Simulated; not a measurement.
# CH₅ (doublet): one geometry, many settings at distance H1–H2 along a hydrogen transfer = 1.022 Å

What do other methods and options give for CH₅ (doublet) at this geometry, and how long do they take?

Program: an electronic-structure code, Gaussian basis. Level of theory: the settings change from run to run. These are calculated values, not measurements.

6 further runs of the same task are left out: 5 that didn't finish, 1 set aside as unsound or not needed.

## (1) The geometry

The geometry derives from fragments relaxed apart (PBE0/def2-TZVP) and kept rigid, so it is no stationary point. A hydrogen atom is moved between rigid fragments.

6 atoms, charge 0, spin multiplicity 2.

Atoms are counted from 1 here; the program's logs count them from 0.

Bond lengths: H2–C3 1.297 Å, C3–H4 1.080 Å, C3–H5 1.080 Å, C3–H6 1.080 Å. Angles: H2–C3–H4 90.0°, H2–C3–H5 90.0°, H2–C3–H6 90.0°, H4–C3–H5 120.0°, H4–C3–H6 120.0°, H5–C3–H6 120.0°.

## (2) CCSD on UHF/6-31G

in.yaml

```yaml
crystal:
  periodic: [false, false, false]
  atoms:
    - {symbol: H, position_ang: [-2.105239, 0.000000, 0.000000]}
    - {symbol: H, position_ang: [-1.083239, 0.000000, 0.000000]}
    - {symbol: C, position_ang: [0.213761, 0.000000, 0.000000]}
    - {symbol: H, position_ang: [0.213761, -1.080023, 0.000000]}
    - {symbol: H, position_ang: [0.213761, 0.540011, 0.935327]}
    - {symbol: H, position_ang: [0.213761, 0.540012, -0.935327]}
basis:
  gaussian: {orbitals: 6-31G, point_charges: [{charge: 1.00, position_ang: [3.719, 0.171, -0.656]}]}
magnetization: {spin_polarized: true, initial_magnetization: 1}
hamiltonian: {pseudopotentials: {relativity: scalar}}
correlation: {method: ccsd, electrons: all}
accuracy: high
scf: {lower_state_search: full}
```

Launch:

```
> dft run in.yaml --threads 1 --pin off --events-out ev --progress --plain --max-ram 2393MiB
```

Standard output (excerpt; [...] marks lines left out):

```text
Functional definition: HF
  name "HF"
  cite "Fock, Z. Phys. 61, 126 (1930) doi:10.1007/BF01340294"
  parent pbe
[...]
464 factors; integrals over basis functions are off by at most 4.3e-9 eV
[...]
mean field -1105.88213599 eV, -40.6404189036 hartree, gradient 2.8e-8 eV, S^2 0.801338; 8 other end points of the search recorded, 0 dependent functions left out
reference -1105.88213599 eV, -40.6404189036 hartree; 6, 5 occupied and 13, 14 virtual orbitals, 464 factors
second order -2.79075678 eV of doubles, -0.00000000 eV of singles
cycle   1  -3.19867394 eV  change   -4.1e-1 eV  update   5.3e-2
[...]
cycle  21  -3.46311463 eV  change  -1.9e-10 eV  update  2.0e-10
Total energy: -1109.34525061 eV, -40.7676860188 hartree
Relativity: scalar
```

Wall time 0.27 s (1 thread of Intel Xeon 6975P-C, shared host).

From the report: ⟨S²⟩ of the determinant 0.801 (pure doublet: 0.75); correlation -3.4631 eV; T1 0.013; largest double amplitude 0.09.

## (3) CCSD on ROHF/cc-pVDZ

in.yaml

```yaml
crystal:
  periodic: [false, false, false]
  atoms:
    - {symbol: H, position_ang: [-2.105239, 0.000000, 0.000000]}
    - {symbol: H, position_ang: [-1.083239, 0.000000, 0.000000]}
    - {symbol: C, position_ang: [0.213761, 0.000000, 0.000000]}
    - {symbol: H, position_ang: [0.213761, -1.080023, 0.000000]}
    - {symbol: H, position_ang: [0.213761, 0.540011, 0.935327]}
    - {symbol: H, position_ang: [0.213761, 0.540012, -0.935327]}
basis:
  gaussian: {orbitals: cc-pVDZ}
magnetization: {spin_polarized: false, initial_magnetization: 1}
hamiltonian: {pseudopotentials: {relativity: none}}
correlation: {method: ccsd, electrons: outside_noble_gas, diis_vectors: 2}
scf: {omitted_lower_state_checks: [cluster_reference]}
```

The command is unchanged.

Standard output (excerpt; [...] marks lines left out):

```text
Functional definition: HF
  name "HF"
  cite "Fock, Z. Phys. 61, 126 (1930) doi:10.1007/BF01340294"
  parent pbe
[...]
345 factors; integrals over basis functions are off by at most 1.2e-3 eV
[...]
mean field -1105.61702985 eV, -40.6306764328 hartree, gradient 2.3e-6 eV, S^2 0.750000; 0 other end points of the search recorded, 0 dependent functions left out
1 core orbitals not correlated: weight in the atoms' cores, before any rotation towards them, 1.000 or more for the frozen orbitals, at most 0.000 for the correlated occupied ones
reference -1105.61702985 eV, -40.6306764328 hartree; 5, 4 occupied and 33, 34 virtual orbitals, 345 factors
second order -4.86919024 eV of doubles, -0.15269644 eV of singles
cycle   1  -5.52206377 eV  change   -4.9e-1 eV  update   5.1e-2
[...]
cycle  12  -5.73709670 eV  change    2.3e-6 eV  update   4.9e-6
Total energy: -1111.35412655 eV, -40.8415108477 hartree
Checks for a lower state left out: cluster_reference
```

Run time: 0.33 s. Hardware: 1 thread of Intel Xeon 6975P-C, shared host.

From the report: correlation -5.7371 eV; T1 0.022; largest double amplitude 0.07.

## (4) BCCD on ROHF/STO-3G

Changes to in.yaml since step 3:

```diff
@@ -10,6 +10,5 @@
 basis:
-  gaussian: {orbitals: cc-pVDZ}
+  gaussian: {orbitals: STO-3G}
 magnetization: {spin_polarized: false, initial_magnetization: 1}
-hamiltonian: {pseudopotentials: {relativity: none}}
-correlation: {method: ccsd, electrons: outside_noble_gas, diis_vectors: 2}
-scf: {omitted_lower_state_checks: [cluster_reference]}
+correlation: {method: bccd, electrons: outside_noble_gas}
+output: {forces: true}
```

Launched as before.

Standard output (excerpt; [...] marks lines left out):

```text
Functional definition: HF
  name "HF"
  cite "Fock, Z. Phys. 61, 126 (1930) doi:10.1007/BF01340294"
  parent pbe
[...]
130 factors; integrals over basis functions are off by at most 2.8e-5 eV
[...]
mean field -1091.36161677 eV, -40.1067996648 hartree, gradient 1.1e-6 eV, S^2 0.750000; 0 other end points of the search recorded, 0 dependent functions left out
1 core orbitals not correlated: weight in the atoms' cores, before any rotation towards them, 1.000 or more for the frozen orbitals, at most 0.000 for the correlated occupied ones
reference -1091.36161677 eV, -40.1067996648 hartree; 5, 4 occupied and 4, 5 virtual orbitals, 130 factors
second order -1.85356167 eV of doubles, -0.19913868 eV of singles
cycle   1  -2.61420377 eV  change   -5.5e-1 eV  update   5.8e-2
[...]
cycle  11  -2.89116493 eV  change    4.9e-7 eV  update   3.8e-7
[...]
Total energy: -1094.25278170 eV, -40.2130480163 hartree
Atom 0 at    -2.105239     0.000000     0.000000 Å, force     0.981412     0.000000    -0.000000 eV/Å
Atom 1 at    -1.083239     0.000000     0.000000 Å, force    -2.082957    -0.000000     0.000000 eV/Å
Atom 2 at     0.213761     0.000000     0.000000 Å, force    -2.938031    -0.000012     0.000000 eV/Å
Atom 3 at     0.213761    -1.080023     0.000000 Å, force     1.346525    -0.945167     0.000000 eV/Å
Atom 4 at     0.213761     0.540011     0.935327 Å, force     1.346525     0.472590     0.818552 eV/Å
Atom 5 at     0.213761     0.540012    -0.935327 Å, force     1.346525     0.472590    -0.818552 eV/Å
Dipole moment:     0.028255    -0.000000     0.000000 e Å
```

It took 0.18 s on 1 thread of Intel Xeon 6975P-C, shared host.

From the report: correlation -2.8912 eV; largest double amplitude 0.10.

## (5) MP2 on ROHF/cc-pVDZ

Changes to in.yaml since step 4:

```diff
@@ -10,5 +10,4 @@
 basis:
-  gaussian: {orbitals: STO-3G}
+  gaussian: {orbitals: cc-pVDZ}
 magnetization: {spin_polarized: false, initial_magnetization: 1}
-correlation: {method: bccd, electrons: outside_noble_gas}
-output: {forces: true}
+correlation: {method: mp2, electrons: outside_noble_gas}
```

Same command.

Standard output:

```text
Functional definition: HF
  name "HF"
  cite "Fock, Z. Phys. 61, 126 (1930) doi:10.1007/BF01340294"
  parent pbe
  exchange = exact_x
  correlation = 0
345 factors; integrals over basis functions are off by at most 1.2e-3 eV
mean field evaluation 1: about -1104.8023 eV, gradient 1.6e1 eV
mean field evaluation 2: about -1104.8024 eV, gradient 1.6e1 eV
mean field evaluation 4: about -1105.5927 eV, gradient 2.1e0 eV
mean field evaluation 8: about -1105.6171 eV, gradient 3.3e-2 eV
mean field -1105.61702985 eV, -40.6306764328 hartree, gradient 2.3e-6 eV, S^2 0.750000; 0 other end points of the search recorded, 0 dependent functions left out
mean field evaluation 16: about -1104.8026 eV, gradient 1.2e1 eV
1 core orbitals not correlated: weight in the atoms' cores, before any rotation towards them, 1.000 or more for the frozen orbitals, at most 0.000 for the correlated occupied ones
reference -1105.61702985 eV, -40.6306764328 hartree; 5, 4 occupied and 33, 34 virtual orbitals, 345 factors
second order -4.86919024 eV of doubles, -0.15269644 eV of singles
Total energy: -1110.63891653 eV, -40.8152273643 hartree
```

It took 0.12 s on 1 thread of Intel Xeon 6975P-C, shared host.

## (6) BCCD on ROHF/cc-pVDZ

Changes to in.yaml since step 5:

```diff
@@ -10,4 +10,5 @@
 basis:
-  gaussian: {orbitals: cc-pVDZ}
+  gaussian: {orbitals: cc-pVDZ, point_charges: [{charge: -1.00, position_ang: [3.668, 0.423, 0.199]}]}
 magnetization: {spin_polarized: false, initial_magnetization: 1}
-correlation: {method: mp2, electrons: outside_noble_gas}
+hamiltonian: {pseudopotentials: {relativity: scalar}}
+correlation: {method: bccd, electrons: outside_noble_gas}
```

Launched as before.

Standard output (excerpt; [...] marks lines left out):

```text
Functional definition: HF
  name "HF"
  cite "Fock, Z. Phys. 61, 126 (1930) doi:10.1007/BF01340294"
  parent pbe
[...]
345 factors; integrals over basis functions are off by at most 1.2e-3 eV
[...]
mean field -1106.10035914 eV, -40.6484384568 hartree, gradient 2.7e-6 eV, S^2 0.750000; 0 other end points of the search recorded, 0 dependent functions left out
[...]
1 core orbitals not correlated: weight in the atoms' cores, before any rotation towards them, 1.000 or more for the frozen orbitals, at most 0.000 for the correlated occupied ones
reference -1106.10035914 eV, -40.6484384568 hartree; 5, 4 occupied and 33, 34 virtual orbitals, 345 factors
second order -4.82784631 eV of doubles, -0.15177213 eV of singles
cycle   1  -5.51759439 eV  change   -5.3e-1 eV  update   5.4e-2
[...]
cycle   9  -5.71464508 eV  change    3.1e-7 eV  update   9.4e-6
Total energy: -1111.81500423 eV, -40.8584477900 hartree
Relativity: scalar
```

Wall time 0.45 s (1 thread of Intel Xeon 6975P-C, shared host).

From the report: correlation -5.7146 eV; largest double amplitude 0.07.

## (7) CASSCF(5,6)/cc-pVDZ

Changes to in.yaml since step 6:

```diff
@@ -10,5 +10,5 @@
 basis:
-  gaussian: {orbitals: cc-pVDZ, point_charges: [{charge: -1.00, position_ang: [3.668, 0.423, 0.199]}]}
+  gaussian: {orbitals: cc-pVDZ}
 magnetization: {spin_polarized: false, initial_magnetization: 1}
-hamiltonian: {pseudopotentials: {relativity: scalar}}
-correlation: {method: bccd, electrons: outside_noble_gas}
+correlation: {active_space: {window: {electrons: 5, orbitals: 6}}}
+output: {forces: true}
```

The command is unchanged.

Standard output (excerpt; [...] marks lines left out):

```text
Functional definition: HF
  name "HF"
  cite "Fock, Z. Phys. 61, 126 (1930) doi:10.1007/BF01340294"
  parent pbe
[...]
345 factors; integrals over basis functions are off by at most 1.2e-3 eV
[...]
mean field -1105.61702985 eV, -40.6306764328 hartree, gradient 2.3e-6 eV, S^2 0.750000; 0 other end points of the search recorded, 0 dependent functions left out
reference -1105.61702985 eV, -40.6306764328 hartree; 6, 5 occupied and 33, 34 virtual orbitals, 345 factors
state -1107.10015615 eV, -40.6851803191 hartree
[...]
Total energy: -1107.10015615 eV, -40.6851803191 hartree
Atom 0 at    -2.105239     0.000000     0.000000 Å, force    -0.143530     0.007514    -0.000000 eV/Å
Atom 1 at    -1.083239     0.000000     0.000000 Å, force    -0.694757    -0.081794     0.000000 eV/Å
Atom 2 at     0.213761     0.000000     0.000000 Å, force    -2.137649     0.783512    -0.000000 eV/Å
Atom 3 at     0.213761    -1.080023     0.000000 Å, force     0.937251    -0.804716    -0.000000 eV/Å
Atom 4 at     0.213761     0.540011     0.935327 Å, force     1.019342     0.047741     0.042615 eV/Å
Atom 5 at     0.213761     0.540012    -0.935327 Å, force     1.019342     0.047741    -0.042615 eV/Å
Dipole moment:     0.100220     0.003734     0.000000 e Å
```

Wall time 0.75 s (1 thread of Intel Xeon 6975P-C, shared host).

From the report: 300 determinants; active occupations 1.98, 1.96, 1.00, 0.04, 0.02, 0.00.

## (8) CISD/def2-TZVP

Changes to in.yaml since step 7:

```diff
@@ -10,5 +10,4 @@
 basis:
-  gaussian: {orbitals: cc-pVDZ}
+  gaussian: {orbitals: def2-TZVP}
 magnetization: {spin_polarized: false, initial_magnetization: 1}
-correlation: {active_space: {window: {electrons: 5, orbitals: 6}}}
-output: {forces: true}
+correlation: {active_space: {ras: {orbitals: [4, 1, 55], electrons: 9, max_holes: 2, max_particles: 2}, fixed_orbitals: true}}
```

Same command.

Standard output:

```text
Functional definition: HF
  name "HF"
  cite "Fock, Z. Phys. 61, 126 (1930) doi:10.1007/BF01340294"
  parent pbe
  exchange = exact_x
  correlation = 0
445 factors; integrals over basis functions are off by at most 1.2e-3 eV
mean field evaluation 1: about -1104.8970 eV, gradient 1.9e1 eV
mean field evaluation 2: about -1104.8977 eV, gradient 1.9e1 eV
mean field evaluation 4: about -1105.9756 eV, gradient 2.1e0 eV
mean field evaluation 8: about -1106.0008 eV, gradient 2.1e-1 eV
mean field -1106.00412998 eV, -40.6449021001 hartree, gradient 2.7e-6 eV, S^2 0.750000; 0 other end points of the search recorded, 0 dependent functions left out
reference -1106.00412998 eV, -40.6449021001 hartree; 6, 5 occupied and 55, 56 virtual orbitals, 445 factors
state -1112.03744528 eV, -40.8666223481 hartree
Total energy: -1112.03744528 eV, -40.8666223481 hartree
```

It took 2.3 s on 1 thread of Intel Xeon 6975P-C, shared host.

From the report: 65,698 determinants.

## (9) The runs in one table


| level | correlated | functions | energy (eV) | from UCCSDT(Q) (meV) | time |
| --- | --- | --- | --- | --- | --- |
| CCSD on UHF/6-31G (beside a point charge, relativity set) | all | 19 | -1109.3453 |  | 0.27 s |
| CCSD on ROHF/cc-pVDZ | outside noble gas | 39 | -1111.3541 |  | 0.33 s |
| BCCD on ROHF/STO-3G | outside noble gas | 10 | -1094.2528 |  | 0.18 s |
| MP2 on ROHF/cc-pVDZ | outside noble gas | 39 | -1110.6389 | 871.1 | 0.12 s |
| BCCD on ROHF/cc-pVDZ (beside a point charge, relativity set) | outside noble gas | 39 | -1111.8150 |  | 0.45 s |
| CASSCF(5,6)/cc-pVDZ |  | 39 | -1107.1002 | 4409.9 | 0.75 s |
| CISD/def2-TZVP | valence | 61 | -1112.0374 |  | 2.3 s |

## (10) Outcome

```
quantity                        value
    runs                            7
quickest  MP2 on ROHF/cc-pVDZ, 0.12 s
 slowest        CISD/def2-TZVP, 2.3 s
```

**Reading.** Total energies in different bases, with other cores or another treatment of relativity can't be set against each other. CISD/def2-TZVP took 19 times as long as MP2 on ROHF/cc-pVDZ; the jobs differ in more than the method. Hartree-Fock, CASSCF and CASCI lack dynamic correlation by design.
